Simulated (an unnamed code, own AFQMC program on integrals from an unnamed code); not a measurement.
# AlNH (doublet): AFQMC on the coupled-cluster ladder at angle Al1–N2–H3 = 136.6°, cc-pVDZ, part 2 of 2

unnamed code, Gaussian basis, and an in-house AFQMC program on its integrals; all values are calculated; cc-pVDZ, frozen cores. Earlier steps stand in the parts before.

### 13 Phaseless AFQMC, CISD trial on ROHF (settings varied)

It reads the integrals that the CCSD(T) run on this determinant wrote.

The run is started by

```bash
afqmc ham --method phaseless --trial cisd --walkers 160 --populations 1 --least-time 40 --time-step 0.01 --steps-per-block 25 --equilibration-blocks 24 --max-blocks 80 --target-error 0.00072 --factor-cut 0.03 --start spin_pure --seed 8855 --taylor-order 6
```

Output:

```text
orbitals 31  electrons 5 4  factors 75 of 362
reference energy -296.89280032 Eh
CCSD correlation -0.21972235 Eh in 17 cycles, weight of the determinant in the CISD state 0.7516
energy of the start -297.112523 Eh
 block  time / (1/Eh)  mean weight  energy / Eh
     1     0.250  0.9995  -297.110247
     2     0.500  1.0034  -297.111696
     3     0.750  0.9998  -297.113307
     4     1.000  0.9970  -297.114287
     5     1.250  1.0004  -297.118037
     6     1.500  0.9996  -297.117457
     7     1.750  1.0002  -297.119811
     8     2.000  0.9983  -297.120811
     9     2.250  1.0000  -297.116957
    10     2.500  0.9998  -297.117025
    11     2.750  1.0011  -297.117414
    13     3.250  1.0009  -297.115569
    15     3.750  0.9987  -297.121456
    17     4.250  0.9988  -297.119457
    19     4.750  0.9994  -297.118279
    21     5.250  0.9996  -297.117826
    23     5.750  0.9979  -297.116103
    25     6.250  1.0009  -297.116986
    27     6.750  0.9990  -297.114366
    29     7.250  1.0016  -297.116542
    31     7.750  0.9991  -297.115668
    33     8.250  0.9971  -297.115121
    35     8.750  1.0005  -297.119867
    37     9.250  0.9996  -297.123392
    39     9.750  1.0019  -297.121913
    41    10.250  0.9966  -297.119831
    43    10.750  1.0011  -297.120353
    45    11.250  1.0000  -297.117949
    47    11.750  0.9963  -297.121556
    49    12.250  0.9994  -297.118007
    51    12.750  0.9992  -297.120841
    53    13.250  0.9981  -297.125164
    55    13.750  0.9993  -297.130929
    57    14.250  0.9989  -297.119359
    59    14.750  1.0007  -297.123425
    61    15.250  1.0007  -297.125815
    63    15.750  0.9990  -297.121431
    65    16.250  0.9986  -297.126114
    67    16.750  1.0010  -297.116955
    69    17.250  0.9979  -297.116837
    71    17.750  1.0003  -297.123560
    73    18.250  1.0012  -297.126305
    75    18.750  1.0031  -297.126115
    77    19.250  0.9983  -297.123544
    79    19.750  1.0001  -297.118048
    81    20.250  0.9989  -297.126906
    83    20.750  1.0031  -297.120220
    85    21.250  1.0001  -297.127966
    87    21.750  0.9985  -297.120466
    89    22.250  0.9985  -297.123745
    91    22.750  0.9995  -297.123585
    93    23.250  1.0006  -297.123527
    95    23.750  0.9989  -297.125858
    97    24.250  1.0004  -297.128659
    99    24.750  0.9996  -297.128336
   101    25.250  0.9981  -297.127167
   103    25.750  1.0023  -297.133501
blocks merged  error / Eh  count
     1  0.000564  80
     2  0.000716  40
     4  0.000886  20
     8  0.001117  10
energy -297.122353 +/- 0.000886 Eh
```

Energy -8085.1111 ± 0.0241 eV. The run doesn't count as converged. Caveats: constraint bias not in the error; error not settled; halves of the run differ. The error still grows with block length (0.0195 to 0.0304 eV), so the bar may be too small.

### 14 CCSD(T) on UHF

The input, in.yaml:

```yaml
crystal:
  periodic: [false, false, false]
  atoms:
    - {symbol: Al, position_ang: [0.000000, 0.001957, 0.639111]}
    - {symbol: N, position_ang: [0.000000, -0.048922, -1.097570]}
    - {symbol: H, position_ang: [0.000000, 0.627439, -1.856117]}
basis:
  gaussian: {orbitals: cc-pVDZ}
magnetization: {spin_polarized: true, initial_magnetization: 1}
correlation: {method: ccsd_t, electrons: outside_noble_gas, hamiltonian_folder: ham}
```

The run is started by

```bash
dft run in.yaml --threads 1 --pin off --events-out ev --progress --plain --max-ram 1382MiB
```

Output, shortened:

```text
Functional definition: HF
  name "HF"
  cite "Fock, Z. Phys. 61, 126 (1930) doi:10.1007/BF01340294"
  parent pbe
[...]
362 factors; integrals over basis functions are off by at most 1.2e-3 eV
[...]
mean field -8079.11892551 eV, -296.9021442888 hartree, gradient 9.7e-6 eV, S^2 0.929200; 21 other end points of the search recorded, 0 dependent functions left out
determinant -8079.11892551 eV, -296.9021442888 hartree, with singles and doubles -8084.74944796 eV, -297.1090621727 hartree
determinant -8079.09335529 eV, -296.9012046008 hartree, with singles and doubles -8084.81205913 eV, -297.1113630906 hartree
determinant -8079.08665104 eV, -296.9009582240 hartree, with singles and doubles -8084.70220229 eV, -297.1073259263 hartree
determinant -8078.04911515 eV, -296.8628294835 hartree, with singles and doubles -8084.28216441 eV, -297.0918898187 hartree
[...]
determinant -8079.09335529 eV, -296.9012046008 hartree, with singles and doubles -8084.84412148 eV, -297.1125413602 hartree
determinant -8079.08665104 eV, -296.9009582240 hartree, with singles and doubles -8084.70297461 eV, -297.1073543084 hartree
determinant -8078.04911515 eV, -296.8628294835 hartree, with singles and doubles -8084.49961124 eV, -297.0998808423 hartree
determinant -8077.95579688 eV, -296.8594001003 hartree, with singles and doubles -8084.65864255 eV, -297.1057251351 hartree
6 core orbitals not correlated: weight in the atoms' cores, before any rotation towards them, 1.000 or more for the frozen orbitals, at most 0.000 for the correlated occupied ones
reference -8079.09335529 eV, -296.9012046008 hartree; 5, 4 occupied and 26, 27 virtual orbitals, 362 factors
second order -4.83226456 eV of doubles, -0.00000000 eV of singles
cycle   1  -5.75076317 eV  change    3.0e-6 eV  update   4.7e-6
perturbative correction -0.19934505 eV, -0.0073257955 hartree
Total energy: -8085.04346351 eV, -297.1198670447 hartree
```

Run time: 10 s. Hardware: 1 thread of Intel Xeon Platinum 8259CL at 2.50GHz (Skylake/Cascade Lake), shared host.

From the report: ⟨S²⟩ of the determinant 0.958 (pure doublet: 0.75); correlation -5.9501 eV; T1 0.068; largest double amplitude 0.08.

This run also writes the integrals to the folder ham.

### 15 CCSDT(Q) on UHF

in.yaml: that of step 14 with these lines changed.

```diff
@@ -9,2 +9,2 @@
 magnetization: {spin_polarized: true, initial_magnetization: 1}
-correlation: {method: ccsd_t, electrons: outside_noble_gas, hamiltonian_folder: ham}
+correlation: {method: ccsdt_q, electrons: outside_noble_gas}
```

The command is unchanged.

Output, shortened:

```text
Functional definition: HF
  name "HF"
  cite "Fock, Z. Phys. 61, 126 (1930) doi:10.1007/BF01340294"
  parent pbe
[...]
684 factors; integrals over basis functions are off by at most 1.8e-7 eV
[...]
mean field -8079.11900573 eV, -296.9021472370 hartree, gradient 9.8e-6 eV, S^2 0.929205; 21 other end points of the search recorded, 0 dependent functions left out
determinant -8079.11900573 eV, -296.9021472370 hartree, with singles and doubles -8084.74953351 eV, -297.1090653166 hartree
determinant -8079.09343557 eV, -296.9012075511 hartree, with singles and doubles -8084.81214275 eV, -297.1113661635 hartree
determinant -8079.08672938 eV, -296.9009611030 hartree, with singles and doubles -8084.70228803 eV, -297.1073290771 hartree
determinant -8078.04920434 eV, -296.8628327611 hartree, with singles and doubles -8084.28224061 eV, -297.0918926191 hartree
[...]
determinant -8079.08672938 eV, -296.9009611030 hartree, with singles and doubles -8084.70306067 eV, -297.1073574709 hartree
determinant -8078.04920434 eV, -296.8628327611 hartree, with singles and doubles -8084.49967885 eV, -297.0998833269 hartree
determinant -8077.95588397 eV, -296.8594033006 hartree, with singles and doubles -8084.65872428 eV, -297.1057281388 hartree
6 core orbitals not correlated: weight in the atoms' cores, before any rotation towards them, 1.000 or more for the frozen orbitals, at most 0.000 for the correlated occupied ones
reference -8079.09343557 eV, -296.9012075511 hartree; 5, 4 occupied and 26, 27 virtual orbitals, 684 factors
second order -4.83227935 eV of doubles, -0.00000000 eV of singles
cycle   1  -5.25752006 eV  change   -4.3e-1 eV  update   9.7e-2
[...]
cycle  31  -6.01480227 eV  change   -5.1e-7 eV  update   2.0e-7
perturbative correction -0.03216327 eV, -0.0011819784 hartree
Total energy: -8085.14040111 eV, -297.1234294358 hartree
```

Wall time 27 s (1 thread of Intel Xeon Platinum 8259CL at 2.50GHz (Skylake/Cascade Lake), shared host).

From the report: ⟨S²⟩ of the determinant 0.958 (pure doublet: 0.75); correlation -6.0470 eV; T1 0.085; largest double amplitude 0.11.

### 16 Phaseless AFQMC, CISD trial on UHF

It reads the integrals that the CCSD(T) run on this determinant wrote.

The run is started by

```bash
afqmc ham --method phaseless --trial cisd --walkers 60 --populations 1 --least-time 40 --time-step 0.005 --steps-per-block 50 --equilibration-blocks 28 --max-blocks 300 --target-error 0.00036 --factor-cut 1e-05 --start spin_pure --seed 8933 --release-times 0.24,0.51,0.99,1.62,2.4 --release-step 0.03 --release-every 4 --taylor-order 6
```

Output:

```text
orbitals 31  electrons 5 4  factors 226 of 362
reference energy -296.90120460 Eh
CCSD correlation -0.21133642 Eh in 19 cycles, weight of the determinant in the CISD state 0.8032
energy of the start -297.103218 Eh
 block  time / (1/Eh)  mean weight  energy / Eh
     1     0.250  1.0027  -297.106881
     2     0.500  0.9988  -297.111149
     3     0.750  1.0017  -297.111083
     4     1.000  1.0014  -297.112634
     5     1.250  1.0017  -297.113166
     6     1.500  1.0026  -297.116993
     7     1.750  0.9990  -297.119318
     8     2.000  0.9999  -297.118460
     9     2.250  0.9988  -297.118360
    10     2.500  0.9996  -297.119785
    17     4.250  1.0008  -297.129306
    25     6.250  1.0004  -297.113336
    33     8.250  0.9980  -297.120556
    41    10.250  1.0032  -297.116814
    49    12.250  1.0003  -297.116215
    57    14.250  1.0003  -297.117315
    65    16.250  1.0004  -297.122884
    73    18.250  0.9999  -297.111031
    81    20.250  0.9989  -297.116635
    89    22.250  1.0019  -297.112299
    97    24.250  0.9997  -297.111720
   105    26.250  1.0010  -297.121147
   113    28.250  1.0000  -297.114262
   121    30.250  1.0013  -297.127609
   129    32.250  0.9999  -297.114855
   137    34.250  1.0002  -297.115964
   145    36.250  1.0009  -297.138578
   153    38.250  1.0013  -297.112468
   161    40.250  1.0001  -297.124550
   169    42.250  1.0027  -297.110005
   177    44.250  0.9972  -297.128735
   185    46.250  1.0033  -297.117396
   193    48.250  0.9995  -297.114090
   201    50.250  0.9999  -297.110677
   209    52.250  0.9996  -297.120730
   217    54.250  0.9980  -297.118365
   225    56.250  1.0000  -297.115831
   233    58.250  0.9995  -297.127229
   241    60.250  0.9990  -297.111507
   249    62.250  1.0032  -297.137493
   257    64.250  1.0014  -297.109073
   265    66.250  0.9994  -297.121042
   273    68.250  1.0005  -297.117141
   281    70.250  0.9987  -297.118409
   289    72.250  1.0003  -297.126158
   297    74.250  1.0025  -297.126976
   305    76.250  0.9979  -297.118578
   313    78.250  1.0020  -297.110847
   321    80.250  1.0003  -297.112944
blocks merged  error / Eh  count
     1  0.000378  300
     2  0.000463  150
     4  0.000556  75
     8  0.000626  37
    16  0.000687  18
    32  0.000473  9
released: time / (1/Eh)  energy / Eh  error  mean overlap
  0.24  -297.120920  0.000741  0.9987
  0.51  -297.121596  0.000570  0.9948
  0.99  -297.122188  0.000843  1.0068
  1.62  -297.122932  0.000734  1.0007
  2.40  -297.122253  0.001229  1.0066
energy -297.120018 +/- 0.000687 Eh
```

Hardware: 1 thread of Intel Xeon Platinum 8259CL at 2.50GHz (Skylake/Cascade Lake), shared host.

Energy -8085.0476 ± 0.0187 eV. Caveats: constraint bias not in the error; error above the target.

### 17 Phaseless AFQMC, single-determinant trial on UHF

It reads the integrals that the CCSD(T) run on this determinant wrote.

The run is started by

```bash
afqmc ham --method phaseless --trial hf --walkers 120 --populations 1 --least-time 40 --time-step 0.005 --steps-per-block 20 --equilibration-blocks 112 --max-blocks 600 --target-error 0.00108 --factor-cut 1e-05 --start spin_pure --seed 8069 --taylor-order 6
```

Output:

```text
orbitals 31  electrons 5 4  factors 226 of 362
reference energy -296.90120460 Eh
CCSD correlation -0.21133642 Eh in 19 cycles, weight of the determinant in the CISD state 0.8032
energy of the start -296.904511 Eh
 block  time / (1/Eh)  mean weight  energy / Eh
     1     0.100  1.0008  -296.957759
     2     0.200  0.9998  -296.993128
     3     0.300  1.0015  -297.010917
     4     0.400  1.0023  -297.029348
     5     0.500  1.0023  -297.036779
     6     0.600  1.0007  -297.053205
     7     0.700  1.0017  -297.067824
     8     0.800  0.9986  -297.057152
     9     0.900  1.0011  -297.060508
    10     1.000  1.0006  -297.062493
    18     1.800  1.0002  -297.094445
    35     3.500  1.0016  -297.104516
    52     5.200  0.9940  -297.131145
    69     6.900  1.0009  -297.108770
    86     8.600  0.9995  -297.122770
   103    10.300  0.9993  -297.129492
   120    12.000  0.9994  -297.128783
   137    13.700  1.0012  -297.119516
   154    15.400  0.9989  -297.121244
   171    17.100  0.9989  -297.095464
   188    18.800  1.0018  -297.119344
   205    20.500  1.0008  -297.156349
   222    22.200  0.9994  -297.116592
   239    23.900  0.9989  -297.119814
   256    25.600  1.0002  -297.103261
   273    27.300  0.9996  -297.128332
   290    29.000  0.9996  -297.108413
   307    30.700  0.9992  -297.126516
   324    32.400  1.0009  -297.094052
   341    34.100  1.0002  -297.122058
   358    35.800  1.0009  -297.093265
   375    37.500  1.0003  -297.125147
   392    39.200  1.0019  -297.098286
   409    40.900  1.0006  -297.113997
   426    42.600  1.0033  -297.101787
   443    44.300  1.0000  -297.142383
   460    46.000  1.0012  -297.118010
   477    47.700  0.9984  -297.121861
   494    49.400  0.9990  -297.110922
   511    51.100  0.9978  -297.102611
   528    52.800  1.0006  -297.112592
   545    54.500  1.0000  -297.119417
   562    56.200  1.0001  -297.114753
   579    57.900  1.0020  -297.109591
   596    59.600  1.0024  -297.082906
   613    61.300  1.0026  -297.113815
   630    63.000  1.0007  -297.123382
   647    64.700  1.0008  -297.123106
   664    66.400  1.0012  -297.140665
   681    68.100  0.9990  -297.125426
   698    69.800  1.0001  -297.128582
blocks merged  error / Eh  count
     1  0.000723  600
     2  0.000940  300
     4  0.001207  150
     8  0.001517  75
    16  0.001833  37
    32  0.002239  18
    64  0.002565  9
energy -297.115101 +/- 0.002239 Eh
```

Energy -8084.9138 ± 0.0609 eV. Caveats: constraint bias not in the error; error above the target.

### 18 AFQMC on the ladder

On the ROHF determinant, counted from CCSDT(Q) (a yardstick, not exact):

| level | energy (eV) | from CCSDT(Q) (kJ/mol) | statistical error (kJ/mol) |
| --- | --- | --- | --- |
| HF | -8078.8647 | +605.4 |  |
| MP2 | -8083.9280 | +116.8 |  |
| CCSD | -8084.8440 | +28.5 |  |
| CCSD(T) | -8085.0442 | +9.2 |  |
| CCSDT(Q) | -8085.1391 | 0.0 |  |
| Phaseless AFQMC, CISD trial, step 0.005, 60 walkers | -8085.0355 | +10.0 | 1.8 |
| Phaseless AFQMC, single-determinant trial, step 0.005, 120 walkers | -8084.9317 | +20.0 | 3.5 |

On the UHF determinant, counted from CCSDT(Q) (a yardstick, not exact):

| level | energy (eV) | from CCSDT(Q) (kJ/mol) | statistical error (kJ/mol) |
| --- | --- | --- | --- |
| HF | -8079.0934 | +583.5 |  |
| MP2 | -8083.9256 | +117.2 |  |
| CCSD | -8084.8441 | +28.6 |  |
| CCSD(T) | -8085.0435 | +9.4 |  |
| CCSDT(Q) | -8085.1404 | 0.0 |  |
| Phaseless AFQMC, CISD trial, step 0.005, 60 walkers | -8085.0476 | +9.0 | 1.8 |
| Phaseless AFQMC, single-determinant trial, step 0.005, 120 walkers | -8084.9138 | +21.9 | 5.9 |

The functionals' totals stand on their own zeros and serve differences with other points: PBE -8095.679 eV; r2SCAN -8099.536 eV; PBE0 -8096.188 eV; B3LYP -8101.705 eV; wB97M-V -8100.137 eV; B2PLYP -8096.352 eV.

### 19 Summary of results

What follows sums up all 2 parts.

| quantity | value |
| --- | --- |
| CCSD(T) on ROHF from CCSDT(Q) | +9.2 kJ/mol |
| Phaseless AFQMC, CISD trial on ROHF from CCSDT(Q) | +10.0 ± 1.8 kJ/mol |
| Phaseless AFQMC, single-determinant trial on ROHF from CCSDT(Q) | +20.0 ± 3.5 kJ/mol |
| CCSD(T) on UHF from CCSDT(Q) | +9.4 kJ/mol |
| Phaseless AFQMC, CISD trial on UHF from CCSDT(Q) | +9.0 ± 1.8 kJ/mol |
| Phaseless AFQMC, single-determinant trial on UHF from CCSDT(Q) | +21.9 ± 5.9 kJ/mol |

What this shows: On ROHF the phaseless walk with the CISD trial lies +10.0 kJ/mol from CCSDT(Q), 5 times its error bar. On UHF the phaseless walk with the CISD trial lies +9.0 kJ/mol from CCSDT(Q), 5 times its error bar. Error bars are statistical and leave out the constraint, the time step and what remains of the start.
